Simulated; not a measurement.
# C₅H₁₀O: one molecule under many settings

Aim: run C₅H₁₀O under a spread of inputs, and see what each costs and gives.

Computed with an electronic-structure code, Gaussian basis. Level: the settings change from run to run.

## (1) The relaxed structure

An earlier PBE0-D4 in a triple-zeta def2 set relaxation fixed the geometry.

SMILES `OC1CCCC1`, 16 atoms, charge 0, spin multiplicity 1.

Atoms are counted from 1 here; the program's logs count them from 0.

Bond lengths: O1–C2 1.419 Å, O1–H7 0.961 Å, C2–C3 1.539 Å, C2–C6 1.526 Å, C2–H8 1.091 Å, C3–C4 1.544 Å, C3–H9 1.092 Å, C3–H10 1.092 Å, C4–C5 1.532 Å, C4–H11 1.092 Å, C4–H12 1.093 Å, C5–C6 1.525 Å, C5–H13 1.097 Å, C5–H14 1.091 Å, C6–H15 1.096 Å, C6–H16 1.091 Å. Angles: C2–O1–H7 108.4°, O1–C2–C3 112.4°, O1–C2–C6 111.9°, O1–C2–H8 104.4°, C3–C2–C6 104.0°, C3–C2–H8 112.1°, C6–C2–H8 112.3°, C2–C3–C4 106.5°, C2–C3–H9 109.1°, C2–C3–H10 110.7°, C4–C3–H9 112.9°, C4–C3–H10 111.0°, H9–C3–H10 106.7°, C3–C4–C5 105.4°, C3–C4–H11 112.8°, C3–C4–H12 110.1°, C5–C4–H11 112.6°, C5–C4–H12 109.4° and more.

Geometry (Å):

```xyz
16
charge 0, multiplicity 1
O     0.39343    2.03628    0.51552
C     0.33718    0.68252    0.93600
C     1.26642   -0.22725    0.11351
C     0.36668   -0.97773   -0.89168
C    -1.02527   -0.35773   -0.73341
C    -1.04890    0.07910    0.72708
H     0.15599    2.07486   -0.41514
H     0.62061    0.71337    1.98942
H     2.02824    0.38558   -0.37297
H     1.79598   -0.92716    0.76375
H     0.73769   -0.91833   -1.91663
H     0.32299   -2.03967   -0.63544
H    -1.13928    0.51289   -1.39071
H    -1.83096   -1.04663   -0.99345
H    -1.16343   -0.80018    1.37083
H    -1.84037    0.78747    0.97784
```

## (2) PBEsol/cc-pVTZ

This run has multiplicity 3, density fitting with cc-pVTZ-jkfit, high accuracy, the search for lower states set to light.

Contents of in.yaml:

```yaml
crystal:
  periodic: [false, false, false]
  atoms:
    - {symbol: O, position_ang: [0.393430, 2.036285, 0.515518]}
    - {symbol: C, position_ang: [0.337178, 0.682523, 0.935998]}
    - {symbol: C, position_ang: [1.266419, -0.227247, 0.113509]}
    - {symbol: C, position_ang: [0.366680, -0.977733, -0.891679]}
    - {symbol: C, position_ang: [-1.025265, -0.357729, -0.733413]}
    - {symbol: C, position_ang: [-1.048900, 0.079098, 0.727085]}
    - {symbol: H, position_ang: [0.155992, 2.074865, -0.415142]}
    - {symbol: H, position_ang: [0.620611, 0.713366, 1.989418]}
    - {symbol: H, position_ang: [2.028235, 0.385578, -0.372969]}
    - {symbol: H, position_ang: [1.795977, -0.927156, 0.763745]}
    - {symbol: H, position_ang: [0.737691, -0.918326, -1.916629]}
    - {symbol: H, position_ang: [0.322989, -2.039672, -0.635444]}
    - {symbol: H, position_ang: [-1.139284, 0.512890, -1.390713]}
    - {symbol: H, position_ang: [-1.830960, -1.046634, -0.993449]}
    - {symbol: H, position_ang: [-1.163427, -0.800178, 1.370831]}
    - {symbol: H, position_ang: [-1.840366, 0.787472, 0.977835]}
basis:
  gaussian: {orbitals: cc-pVTZ, fitting: {mean_field: cc-pVTZ-jkfit}}
magnetization: {spin_polarized: true, initial_magnetization: 2}
hamiltonian: {xc: {name: PBEsol}}
accuracy: high
scf: {lower_state_search: light}
output: {forces: true}
```

On the command line:

```
$ dft run in.yaml --threads 2 --pin off --events-out ev --progress --plain --max-ram 32768MiB --backend cpu
```

Standard output, cut to the lines that bear on the results:

```text
Functional definition: PBEsol
  name "PBEsol"
  cite "Perdew et al., Phys. Rev. Lett. 100, 136406 (2008) doi:10.1103/PhysRevLett.100.136406"
  cite "Perdew, Burke & Ernzerhof, Phys. Rev. Lett. 77, 3865 (1996) doi:10.1103/PhysRevLett.77.3865"
  parent pbesol
[...]
774 factors; integrals over basis functions are off by at most 6.9e-1 eV
[...]
mean field -7351.77331646 eV, -270.1726861690 hartree, gradient 2.5e-8 eV, S^2 2.001886; 6 other end points of the search recorded, 0 dependent functions left out
[...]
reference -7351.77332126 eV, -270.1726863453 hartree; 25, 23 occupied and 295, 297 virtual orbitals, 774 factors
Total energy: -7351.77332126 eV, -270.1726863453 hartree
Atom 0 at     0.393430     2.036285     0.515518 Å, force     1.264154    -0.958768     4.362975 eV/Å
Atom 1 at     0.337178     0.682523     0.935998 Å, force     0.222203     0.758383     0.957715 eV/Å
Atom 2 at     1.266419    -0.227247     0.113509 Å, force    -0.397386    -0.092452    -1.654041 eV/Å
Atom 3 at     0.366680    -0.977733    -0.891679 Å, force    -0.043145     1.379518    -0.034600 eV/Å
Atom 4 at    -1.025265    -0.357729    -0.733413 Å, force     0.554813    -0.587982     0.811174 eV/Å
Atom 5 at    -1.048900     0.079098     0.727085 Å, force    -0.610727     0.345335    -1.568693 eV/Å
Atom 6 at     0.155992     2.074865    -0.415142 Å, force    -1.053874     0.168948    -4.136211 eV/Å
Atom 7 at     0.620611     0.713366     1.989418 Å, force     0.110151     0.112243     0.325878 eV/Å
Atom 8 at     2.028235     0.385578    -0.372969 Å, force     0.243381     0.077244    -0.256829 eV/Å
Atom 9 at     1.795977    -0.927156     0.763745 Å, force     0.179542    -0.369832     1.024707 eV/Å
Atom 10 at     0.737691    -0.918326    -1.916629 Å, force     0.128719     0.193094    -0.394481 eV/Å
Atom 11 at     0.322989    -2.039672    -0.635444 Å, force    -0.052375    -0.616016     0.361559 eV/Å
Atom 12 at    -1.139284     0.512890    -1.390713 Å, force     0.151286     0.385240    -0.390388 eV/Å
Atom 13 at    -1.830960    -1.046634    -0.993449 Å, force    -0.722483    -0.570161     0.029725 eV/Å
Atom 14 at    -1.163427    -0.800178     1.370831 Å, force     0.334298    -0.466532     0.517889 eV/Å
Atom 15 at    -1.840366     0.787472     0.977835 Å, force    -0.308557     0.241736     0.043623 eV/Å
Dipole moment:     0.058853    -0.350237     0.353045 e Å
```

It took 60 s on 2 threads, shared host; peak memory 1.1 GiB.

Largest force 4.643 eV/Å, dipole 2.41 D, ⟨S²⟩ 2.002.

## (3) B2GP-PLYP/def2-TZVPD

This run has charge -1, multiplicity 2.

Edit in.yaml of step 2 so:

```diff
@@ -20,7 +20,5 @@
 basis:
-  gaussian: {orbitals: cc-pVTZ, fitting: {mean_field: cc-pVTZ-jkfit}}
-magnetization: {spin_polarized: true, initial_magnetization: 2}
-hamiltonian: {xc: {name: PBEsol}}
-accuracy: high
-scf: {lower_state_search: light}
-output: {forces: true}
+  gaussian: {orbitals: def2-TZVPD}
+total_charge: -1
+magnetization: {spin_polarized: true, initial_magnetization: 1}
+hamiltonian: {xc: {name: B2GP-PLYP}}
```

Same command.

Standard output, cut to the lines that bear on the results:

```text
Functional definition: B2GP-PLYP
  name "B2GP-PLYP"
  cite "Karton, Tarnopolsky, Lamère, Schatz & Martin, J. Phys. Chem. A 112, 12868 (2008) doi:10.1021/jp801805p"
  cite "Becke, Phys. Rev. A 38, 3098 (1988) doi:10.1103/PhysRevA.38.3098"
  cite "Lee, Yang & Parr, Phys. Rev. B 37, 785 (1988) doi:10.1103/PhysRevB.37.785"
[...]
2193 factors; integrals over basis functions are off by at most 9.8e-4 eV
[...]
a density is far from that of the atoms, so the factors are made again for it
2231 factors; integrals over basis functions are off by at most 9.7e-4 eV
[...]
mean field -7376.41322891 eV, -271.0781862500 hartree, gradient 2.9e-6 eV, S^2 0.750300; 7 other end points of the search recorded, 0 dependent functions left out
6 core orbitals not correlated: weight in the atoms' cores, before any rotation towards them, 1.000 or more for the frozen orbitals, at most 0.000 for the correlated occupied ones
reference -7376.41335511 eV, -271.0781908876 hartree; 19, 18 occupied and 290, 291 virtual orbitals, 2231 factors
second order -34.34383132 eV of doubles, -0.00000000 eV of singles
Total energy: -7388.77713438 eV, -271.5325513954 hartree
```

Run time: 3.2 min. Hardware: 2 threads, shared host; peak memory 1.7 GiB.

⟨S²⟩ 0.750.

## (4) r2SCAN50/6-31++G**

This run has atoms shaken by 0.15 Å, D3(BJ) dispersion.

Contents of in.yaml:

```yaml
crystal:
  periodic: [false, false, false]
  atoms:
    - {symbol: O, position_ang: [0.446170, 2.091733, 0.457143]}
    - {symbol: C, position_ang: [0.441723, 0.821377, 0.597002]}
    - {symbol: C, position_ang: [1.404197, 0.004934, -0.035779]}
    - {symbol: C, position_ang: [0.386601, -1.007743, -0.835992]}
    - {symbol: C, position_ang: [-0.864138, -0.437824, -0.858277]}
    - {symbol: C, position_ang: [-1.156331, 0.010346, 0.309684]}
    - {symbol: H, position_ang: [0.113452, 1.903929, -0.503292]}
    - {symbol: H, position_ang: [0.608804, 0.615926, 2.204581]}
    - {symbol: H, position_ang: [2.027038, 0.666107, -0.276845]}
    - {symbol: H, position_ang: [1.831301, -0.669919, 0.650078]}
    - {symbol: H, position_ang: [0.833377, -1.002083, -2.054631]}
    - {symbol: H, position_ang: [0.120828, -1.820921, -0.745942]}
    - {symbol: H, position_ang: [-1.444792, 0.546307, -1.577015]}
    - {symbol: H, position_ang: [-2.029206, -1.094833, -0.897738]}
    - {symbol: H, position_ang: [-1.056362, -0.715238, 1.284489]}
    - {symbol: H, position_ang: [-1.637916, 0.839671, 0.779265]}
basis:
  gaussian: {orbitals: "6-31++G**"}
hamiltonian: {xc: {name: r2SCAN50}, dispersion: d3bj}
```

Launched as before.

Standard output, cut to the lines that bear on the results:

```text
Warning: the engine holds no damping parameters fitted to this dispersion correction and functional, so the run takes those fitted to r2scan50 beside the three-body term, which d3bj leaves out (hamiltonian.dispersion, under Limitations)
Functional definition: r2SCAN50
  name "r2SCAN50"
  cite "Bursch, Neugebauer, Ehlert & Grimme, J. Chem. Phys. 156, 134105 (2022) doi:10.1063/5.0086040"
  cite "Furness, Kaplan, Ning, Perdew & Sun, J. Phys. Chem. Lett. 11, 8208 (2020) doi:10.1021/acs.jpclett.0c02405"
  cite "Furness, Kaplan, Ning, Perdew & Sun, J. Phys. Chem. Lett. 11, 9248 (2020) doi:10.1021/acs.jpclett.0c03077"
  parent r2scan
[...]
1855 factors; their error is unknown
[...]
mean field -7377.49941631 eV, -271.1181029005 hartree, gradient 3.7e-5 eV, S^2 0.000000; 0 other end points of the search recorded, 0 dependent functions left out
reference -7377.49944139 eV, -271.1181038225 hartree; 24, 24 occupied and 150, 150 virtual orbitals, 1855 factors
Total energy: -7377.63332646 eV, -271.1230240078 hartree
```

It took 9 s on 2 threads, shared host.

## (5) PBE0/cc-pVTZ

Options: unrestricted orbitals, a grid of angular degree 11, D3(BJ) with three-body dispersion, the search for lower states set to full.

Contents of in.yaml:

```yaml
crystal:
  periodic: [false, false, false]
  atoms:
    - {symbol: O, position_ang: [0.393430, 2.036285, 0.515518]}
    - {symbol: C, position_ang: [0.337178, 0.682523, 0.935998]}
    - {symbol: C, position_ang: [1.266419, -0.227247, 0.113509]}
    - {symbol: C, position_ang: [0.366680, -0.977733, -0.891679]}
    - {symbol: C, position_ang: [-1.025265, -0.357729, -0.733413]}
    - {symbol: C, position_ang: [-1.048900, 0.079098, 0.727085]}
    - {symbol: H, position_ang: [0.155992, 2.074865, -0.415142]}
    - {symbol: H, position_ang: [0.620611, 0.713366, 1.989418]}
    - {symbol: H, position_ang: [2.028235, 0.385578, -0.372969]}
    - {symbol: H, position_ang: [1.795977, -0.927156, 0.763745]}
    - {symbol: H, position_ang: [0.737691, -0.918326, -1.916629]}
    - {symbol: H, position_ang: [0.322989, -2.039672, -0.635444]}
    - {symbol: H, position_ang: [-1.139284, 0.512890, -1.390713]}
    - {symbol: H, position_ang: [-1.830960, -1.046634, -0.993449]}
    - {symbol: H, position_ang: [-1.163427, -0.800178, 1.370831]}
    - {symbol: H, position_ang: [-1.840366, 0.787472, 0.977835]}
basis:
  gaussian: {orbitals: cc-pVTZ, final_grid: {core_spheres: 5, valence_spheres: 4, degree: 11}}
magnetization: {spin_polarized: true, initial_magnetization: 0}
hamiltonian: {xc: {name: PBE0}, dispersion: d3bjatm}
scf: {lower_state_search: full}
output: {forces: true}
```

The command is unchanged.

Standard output, cut to the lines that bear on the results:

```text
Functional definition: PBE0
  name "PBE0"
  cite "Adamo & Barone, J. Chem. Phys. 110, 6158 (1999) doi:10.1063/1.478522"
  cite "Perdew, Burke & Ernzerhof, Phys. Rev. Lett. 77, 3865 (1996) doi:10.1103/PhysRevLett.77.3865"
  parent pbe
[...]
1632 factors; their error is unknown
[...]
mean field -7389.27133695 eV, -271.5507130049 hartree, gradient 3.2e-5 eV, S^2 0.000000; 0 other end points of the search recorded, 0 dependent functions left out
[...]
reference -7389.27134602 eV, -271.5507133382 hartree; 24, 24 occupied and 296, 296 virtual orbitals, 1632 factors
Total energy: -7389.57707245 eV, -271.5619485774 hartree
Atom 0 at     0.393430     2.036285     0.515518 Å, force     0.134502    -0.008172    -0.051425 eV/Å
Atom 1 at     0.337178     0.682523     0.935998 Å, force     0.016829    -0.133913    -0.147538 eV/Å
[...]
Atom 6 at     0.155992     2.074865    -0.415142 Å, force    -0.073773     0.091663     0.013482 eV/Å
Atom 7 at     0.620611     0.713366     1.989418 Å, force     0.010881    -0.016442    -0.022231 eV/Å
Atom 8 at     2.028235     0.385578    -0.372969 Å, force     0.029672     0.036574    -0.023443 eV/Å
Atom 9 at     1.795977    -0.927156     0.763745 Å, force     0.017482     0.070661     0.004485 eV/Å
Atom 10 at     0.737691    -0.918326    -1.916629 Å, force     0.019143     0.044591     0.101988 eV/Å
Atom 11 at     0.322989    -2.039672    -0.635444 Å, force     0.034884     0.053322    -0.000808 eV/Å
Atom 12 at    -1.139284     0.512890    -1.390713 Å, force     0.032848    -0.020118     0.093936 eV/Å
Atom 13 at    -1.830960    -1.046634    -0.993449 Å, force     0.038882    -0.011046     0.026769 eV/Å
Atom 14 at    -1.163427    -0.800178     1.370831 Å, force    -0.048252    -0.003808     0.000873 eV/Å
Atom 15 at    -1.840366     0.787472     0.977835 Å, force    -0.041568     0.003899     0.018034 eV/Å
Dipole moment:    -0.090362    -0.279356    -0.180954 e Å
```

It took 21 s on 2 threads, shared host; peak memory 1.3 GiB.

Largest force 0.200 eV/Å, dipole 1.66 D, ⟨S²⟩ 0.000.

## (6) CCSD(T)/6-31++G**

Options: atoms shaken by 0.03 Å, density fitting with def2-universal-jkfit.

Contents of in.yaml:

```yaml
crystal:
  periodic: [false, false, false]
  atoms:
    - {symbol: O, position_ang: [0.341226, 2.040178, 0.519523]}
    - {symbol: C, position_ang: [0.361556, 0.660786, 0.947800]}
    - {symbol: C, position_ang: [1.318949, -0.259551, 0.087863]}
    - {symbol: C, position_ang: [0.336601, -0.979264, -0.823116]}
    - {symbol: C, position_ang: [-1.040866, -0.370926, -0.722307]}
    - {symbol: C, position_ang: [-1.081610, 0.069523, 0.709879]}
    - {symbol: H, position_ang: [0.144535, 2.091389, -0.395862]}
    - {symbol: H, position_ang: [0.641937, 0.741131, 2.034442]}
    - {symbol: H, position_ang: [1.975550, 0.412173, -0.368681]}
    - {symbol: H, position_ang: [1.794163, -0.929651, 0.760610]}
    - {symbol: H, position_ang: [0.731406, -0.896889, -1.888298]}
    - {symbol: H, position_ang: [0.310509, -2.003563, -0.609955]}
    - {symbol: H, position_ang: [-1.128328, 0.514209, -1.419996]}
    - {symbol: H, position_ang: [-1.823274, -1.038567, -1.026453]}
    - {symbol: H, position_ang: [-1.177416, -0.815246, 1.357154]}
    - {symbol: H, position_ang: [-1.900725, 0.759783, 0.949626]}
basis:
  gaussian: {orbitals: "6-31++G**", fitting: {mean_field: def2-universal-jkfit}}
hamiltonian: {xc: {name: HF}}
correlation: {method: ccsd_t}
```

On the command line:

```
$ dft run in.yaml --threads 2 --pin off --events-out ev --progress --plain --max-ram 32768MiB --backend cuda --devices 0, --max-vram 18GiB
```

Standard output, cut to the lines that bear on the results:

```text
Functional definition: HF
  name "HF"
  cite "Fock, Z. Phys. 61, 126 (1930) doi:10.1007/BF01340294"
  parent pbe
[...]
632 factors; integrals over basis functions are off by at most 2.3e-1 eV
[...]
mean field -7347.66760915 eV, -270.0218042082 hartree, gradient 1.0e-6 eV, S^2 0.000000; 0 other end points of the search recorded, 0 dependent functions left out
6 core orbitals not correlated: weight in the atoms' cores, before any rotation towards them, 1.000 or more for the frozen orbitals, at most 0.000 for the correlated occupied ones
reference -7347.66760915 eV, -270.0218042082 hartree; 18, 18 occupied and 150, 150 virtual orbitals, 632 factors
second order -24.67115887 eV of doubles, -0.00000000 eV of singles
cycle   1  -25.52882728 eV  change   -8.6e-1 eV  update   1.0e-1
[...]
cycle   9  -26.27104423 eV  change    1.8e-6 eV  update   2.0e-5
perturbative correction -0.83912307 eV, -0.0308372041 hartree
Total energy: -7374.77777645 eV, -271.0180844806 hartree
```

It took 2.9 s on 1 × H100 (card shared with other runs) with 2 threads, shared host; peak host memory 0.78 GiB.

T1 0.010.

## (7) wB97/aug-cc-pVDZ

This run has atoms shaken by 0.08 Å, the search for lower states set to full.

Contents of in.yaml:

```yaml
crystal:
  periodic: [false, false, false]
  atoms:
    - {symbol: O, position_ang: [0.463256, 2.118760, 0.562412]}
    - {symbol: C, position_ang: [0.351303, 0.577604, 0.965296]}
    - {symbol: C, position_ang: [1.283925, -0.243181, 0.087422]}
    - {symbol: C, position_ang: [0.188385, -0.954037, -0.782042]}
    - {symbol: C, position_ang: [-1.068138, -0.245332, -0.712145]}
    - {symbol: C, position_ang: [-0.996152, 0.085743, 0.877145]}
    - {symbol: H, position_ang: [0.056703, 2.042165, -0.472371]}
    - {symbol: H, position_ang: [0.661193, 0.738666, 2.016413]}
    - {symbol: H, position_ang: [2.012948, 0.313059, -0.322659]}
    - {symbol: H, position_ang: [1.781427, -1.067098, 0.666561]}
    - {symbol: H, position_ang: [0.649247, -0.749865, -1.840864]}
    - {symbol: H, position_ang: [0.309360, -2.102516, -0.598149]}
    - {symbol: H, position_ang: [-1.201643, 0.490361, -1.276452]}
    - {symbol: H, position_ang: [-1.696036, -1.074605, -1.033502]}
    - {symbol: H, position_ang: [-1.238299, -0.811893, 1.381699]}
    - {symbol: H, position_ang: [-1.993762, 0.803810, 0.997929]}
basis:
  gaussian: {orbitals: aug-cc-pVDZ}
hamiltonian: {xc: {name: wB97}}
scf: {lower_state_search: full}
output: {forces: true}
```

On the command line:

```
$ dft run in.yaml --threads 2 --pin off --events-out ev --progress --plain --max-ram 32768MiB --backend cpu
```

Standard output, cut to the lines that bear on the results:

```text
Functional definition: wB97
  name "wB97"
  cite "Chai & Head-Gordon, J. Chem. Phys. 128, 084106 (2008) doi:10.1063/1.2834918"
  cite "Becke, J. Chem. Phys. 107, 8554 (1997) doi:10.1063/1.475007"
[...]
  # The coefficients of nought are those of the uniform gas.
[...]
      + integral(e_c_pw_opposite_spin*poly(b97_u_opposite, 1, cos1, cos2, cos3, cos4))
1977 factors; their error is unknown
1168 factors; integrals over basis functions are off by at most 3.3e-6 eV
[...]
mean field -7391.68955027 eV, -271.6395807054 hartree, gradient 3.6e-5 eV, S^2 0.000000; 0 other end points of the search recorded, 0 dependent functions left out
[...]
reference -7391.68952216 eV, -271.6395796722 hartree; 24, 24 occupied and 204, 204 virtual orbitals, 1977 factors
Total energy: -7391.68952216 eV, -271.6395796722 hartree
[...]
Atom 6 at     0.056703     2.042165    -0.472371 Å, force     1.796078     0.867527     4.299267 eV/Å
Atom 7 at     0.661193     0.738666     2.016413 Å, force     0.194985    -0.515383    -0.198894 eV/Å
Atom 8 at     2.012948     0.313059    -0.322659 Å, force     2.618609     2.353853    -2.104251 eV/Å
Atom 9 at     1.781427    -1.067098     0.666561 Å, force    -0.162609     0.813788    -0.019956 eV/Å
Atom 10 at     0.649247    -0.749865    -1.840864 Å, force    -0.900870    -1.148141     1.125557 eV/Å
Atom 11 at     0.309360    -2.102516    -0.598149 Å, force    -1.122888     2.002258    -0.287565 eV/Å
Atom 12 at    -1.201643     0.490361    -1.276452 Å, force    -0.865521     7.039424    -5.162281 eV/Å
Atom 13 at    -1.696036    -1.074605    -1.033502 Å, force    -1.528556     0.352086     0.334264 eV/Å
Atom 14 at    -1.238299    -0.811893     1.381699 Å, force     0.138028    -1.292373     0.998612 eV/Å
Atom 15 at    -1.993762     0.803810     0.997929 Å, force     3.074700    -1.252493     0.583972 eV/Å
Dipole moment:    -0.147435    -0.475168    -0.205388 e Å
```

It took 23 s on 2 threads, shared host; peak memory 0.75 GiB.

Largest force 11.032 eV/Å, dipole 2.59 D.

[end of part 1 of 2]

Hardware for the timed runs behind this: one NVIDIA H100 GPU, with 2 threads of AMD EPYC 7R13. The machines and some GPUs were shared with other jobs. The program was a development build.
